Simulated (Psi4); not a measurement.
# TPSS/6-311+G(d,p) run of PF3 (phosphorus trifluoride)

What is the energy change on altering one bond length of PF3 (phosphorus trifluoride) at TPSS/6-311+G**? 

The calculation is run with Psi4 1.11.

4 further runs of the same task are left out: 3 that didn't finish, 1 set aside as unsound or not needed.

**Experimental background.**

From NIST CCCBDB, for the gas: dipole moment 1.03 D.

How close the calculation comes is told below.

**1. The molecule**

The species is PF3 (4 atoms), meant as a singlet with charge 0. As SMILES, `FP(F)F`. Geometry: relaxed at PBE0-D4/def2-TZVP.

Bond lengths: F1–P2 1.572 Å, P2–F3 1.572 Å, P2–F4 1.572 Å. Angles: F1–P2–F3 97.6°, F1–P2–F4 97.6°, F3–P2–F4 97.6°.

**2. Energy and gradient at TPSS/6-311+G(d,p)**

The input, f3p.xyz:

```xyz
4
F3P
F      0.834400    -0.663200     0.874500
P     -0.297500     0.314600     0.392300
F     -1.061900    -0.696500    -0.536900
F      0.525000     1.045200    -0.730000
```

The input, calc.py:

```python
import psi4

psi4.set_memory(1600000000)
psi4.set_num_threads(1)
psi4.set_output_file('output.dat', False)

with open('f3p.xyz') as f:
    atoms = ''.join(f.readlines()[2:])
m = psi4.geometry('0 1\n' + atoms + 'symmetry c1')

options = {'basis': '6-311+G**', 'puream': True, 'e_convergence': 1e-09, 'd_convergence': 1e-08, 'scf_type': 'pk', 'dft_radial_points': 99, 'dft_spherical_points': 590}
psi4.set_options(options)

E = psi4.gradient('tpss')
print('gradient / Eh bohr^-1')
print(E.np.round(6))
```

The run is started by

```
$ python calc.py
```

output.dat:

```text
[...]
  Running in c1 symmetry.
[...]
  Nuclear repulsion =  190.762092500676346
[...]
  Multiplicity = 1
[...]
  Nalpha       = 21
  Nbeta        = 21
[...]
    Number of basis functions: 96
[...]
   @RKS iter   1:  -640.98487069508917   -6.87481e-02   7.27317e-03 DIIS/ADIIS
[...]
   @RKS iter  10:  -641.10577104193237   -2.27374e-12   1.78968e-09 DIIS
[...]
    Orbital Energies [Eh]
    ---------------------
    Doubly Occupied:
       1A    -76.743362     2A    -24.455413     3A    -24.455403
       4A    -24.455393     5A     -6.517581     6A     -4.697318
       7A     -4.697317     8A     -4.688548     9A     -1.222598
      10A     -1.170715    11A     -1.170695    12A     -0.631250
      13A     -0.522605    14A     -0.522598    15A     -0.487704
      16A     -0.446422    17A     -0.446415    18A     -0.407557
      19A     -0.407548    20A     -0.393516    21A     -0.300310
[...]
  @RKS Final Energy:  -641.10577104193237
   => Energetics <=
    Nuclear Repulsion Energy =            190.7620925006763457
    One-Electron Energy =               -1268.6910469077458856
    Two-Electron Energy =                 491.6171095677246399
    DFT Exchange-Correlation Energy =     -54.7939262025873504
    Empirical Dispersion Energy =           0.0000000000000000
    VV10 Nonlocal Energy =                  0.0000000000000000
    Total Energy =                       -641.1057710419323712
[...]
 Multipole Moments:
 ------------------------------------------------------------------------------------
     Multipole            Electronic (a.u.)      Nuclear  (a.u.)        Total (a.u.)
 ------------------------------------------------------------------------------------
 L = 1.  Multiply by 2.5417464519 to convert [e a0] to [Debye]
 Dipole X            :         -0.0771667           -0.1588038           -0.2359705
 Dipole Y            :          0.0817479            0.1679184            0.2496662
 Dipole Z            :          0.1019689            0.2094209            0.3113898
 Magnitude           :                                                    0.4636582
[...]
  -Total Gradient:
     Atom            X                  Y                   Z
    ------   -----------------  -----------------  -----------------
       1       -0.020983603503     0.017966115151    -0.010031726802
       2        0.020849828734    -0.021995834026    -0.027439228311
       3        0.015193583536     0.018608009172     0.016856755498
       4       -0.015105093382    -0.014661296107     0.020628574094
[...]
```

Standard output:

```text
gradient / Eh bohr^-1
[[-0.020984  0.017966 -0.010032]
 [ 0.02085  -0.021996 -0.027439]
 [ 0.015194  0.018608  0.016857]
 [-0.015105 -0.014661  0.020629]]
```

It took 43 s on 1 thread of Intel Xeon Platinum 8259CL at 2.50GHz (Skylake/Cascade Lake), shared host; peak memory 0.78 GiB.

**3. The distorted shape at the same level**

The input, job.in:

```
memory 1.6 GB

molecule m {
  0 1
  F
  P 1 1.571562
  F 2 1.571637 1 97.55244
  F 2 2.3574 1 97.55122 3 -98.70228
  symmetry c1
}

set {
  basis 6-311+G**
  reference rks
  puream true
  e_convergence 1e-09
  d_convergence 1e-08
  scf_type pk
  dft_radial_points 99
  dft_spherical_points 590
}

e, wfn = gradient("tpss", return_wfn=True)
```

The run is started by

```
$ psi4 -i job.in -o job.out -n 1
```

job.out:

```text
[...]
  Running in c1 symmetry.
[...]
  Nuclear repulsion =  167.921173593750609
[...]
  Multiplicity = 1
[...]
  Nalpha       = 21
  Nbeta        = 21
[...]
    Number of basis functions: 96
[...]
   @RKS iter   1:  -640.78402084734353   -2.55370e-01   8.68970e-03 DIIS/ADIIS
[...]
   @RKS iter  14:  -641.02401618823103   -2.27374e-13   3.21093e-09 DIIS
[...]
    Orbital Energies [Eh]
    ---------------------
    Doubly Occupied:
       1A    -76.791994     2A    -24.504780     3A    -24.504758
       4A    -24.341843     5A     -6.563181     6A     -4.743469
       7A     -4.741176     8A     -4.736738     9A     -1.249351
      10A     -1.213646    11A     -0.991061    12A     -0.661511
      13A     -0.554170    14A     -0.513497    15A     -0.508113
      16A     -0.462949    17A     -0.444790    18A     -0.405782
      19A     -0.312208    20A     -0.282060    21A     -0.281139
[...]
  @RKS Final Energy:  -641.02401618823103
   => Energetics <=
    Nuclear Repulsion Energy =            167.9211735937506091
    One-Electron Energy =               -1223.0393680337422211
    Two-Electron Energy =                 468.6906579445511625
    DFT Exchange-Correlation Energy =     -54.5964796927905525
    Empirical Dispersion Energy =           0.0000000000000000
    VV10 Nonlocal Energy =                  0.0000000000000000
    Total Energy =                       -641.0240161882310304
[...]
 Multipole Moments:
 ------------------------------------------------------------------------------------
     Multipole            Electronic (a.u.)      Nuclear  (a.u.)        Total (a.u.)
 ------------------------------------------------------------------------------------
 L = 1.  Multiply by 2.5417464519 to convert [e a0] to [Debye]
 Dipole X            :          1.5212245            0.3082733            1.8294978
 Dipole Y            :         -0.1826195            0.1607283           -0.0218911
 Dipole Z            :         -0.1601634            0.1408156           -0.0193478
 Magnitude           :                                                    1.8297311
[...]
  -Total Gradient:
     Atom            X                  Y                   Z
    ------   -----------------  -----------------  -----------------
       1        0.000451188003    -0.003240158385     0.012872487764
       2        0.062344137615    -0.019090580269    -0.016773939850
       3        0.000450887823     0.012288113556    -0.004897461981
       4       -0.063284309523     0.010010589124     0.008770971924
[...]
```

It took 55 s on 1 thread of Intel Xeon Platinum 8259CL at 2.50GHz (Skylake/Cascade Lake), shared host; peak memory 0.76 GiB.

**4. Results**

At TPSS/6-311+G**:

```
                                                         quantity          value
                                        first shape: total energy  -641.10577 Eh
                                       first shape: dipole moment         1.18 D
                                         first shape: HOMO energy       -8.17 eV
                                         first shape: LUMO energy       -1.35 eV
                                       first shape: HOMO–LUMO gap        6.83 eV
                            first shape: largest force on an atom     2.102 eV/Å
                                    distorted shape: total energy  -641.02402 Eh
                                   distorted shape: dipole moment         4.65 D
                                     distorted shape: HOMO energy       -7.65 eV
                                     distorted shape: LUMO energy       -4.84 eV
                                   distorted shape: HOMO–LUMO gap        2.81 eV
                        distorted shape: largest force on an atom     3.462 eV/Å
energy change with the P2–F4 bond stretched from 1.572 to 2.357 Å       2.225 eV
```

What this shows: With the P2–F4 bond stretched from 1.572 to 2.357 Å the energy rises by 2.22 eV (215 kJ/mol). The first shape isn't relaxed at this level, so the change isn't measured from a minimum. A restricted reference can't describe the breaking bond well at this length. The largest force (first shape) is 2.10 eV/Å: the shape isn't a stationary point for this species at this level. The measured dipole moment is 1.03 D (NIST CCCBDB); the computed value is 0.15 D (14 %) too high.
